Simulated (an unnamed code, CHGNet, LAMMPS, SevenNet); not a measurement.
# Ladder of methods for the surface energy (computed: mean of the (100), (110) and (111) faces) of fcc Ag

Reference value: 1.25 J/m² (measured, 0 K, liquid surface tension extrapolated to 0 K by a phenomenological method; average over faces; as tabulated in Patra et al. (2017), arXiv:1702.08515).

```tsv
level (code)	value (J/m²)	difference (%)
MEAM library.meam-Ag (LAMMPS)	1.18	-5.6
Morse jacobson2022 (LAMMPS)	2.47	+98
CHGNet-r²SCAN	0.55	-56
SevenNet-0	0.81	-35
PBE (unnamed code)	0.82	-34
PBEsol (unnamed code)	1.11	-11.2
r²SCAN (unnamed code)	1.00	-20
HSE06 (unnamed code)	0.86	-31
```

Closest of the ranked levels: MEAM library.meam-Ag (-5.6 %). Among them Morse jacobson2022 (+98 %) misses by most.

Computed faces are unreconstructed. HSE06: exact exchange on metals is sensitive to the k mesh and can open a false gap. Values are at the level's own relaxed cell; HSE06 at the r²SCAN cell. The unnamed code's density-functional and Hartree–Fock values are scalar-relativistic unless marked +SOC, with PAW data made under PBE.

Empirical potentials (MEAM library.meam-Ag, Morse jacobson2022) are fitted to chosen data: where that held the value shown, agreement is built in, and what lay outside the fit can be far off. Machine-learned potentials (CHGNet-r²SCAN, SevenNet-0) are trained on DFT data, mostly for bulk crystals: surfaces test them outside that data, even where the bulk solid is in it.

Differences are worked out from the printed values.

The unnamed code is a first-principles code.
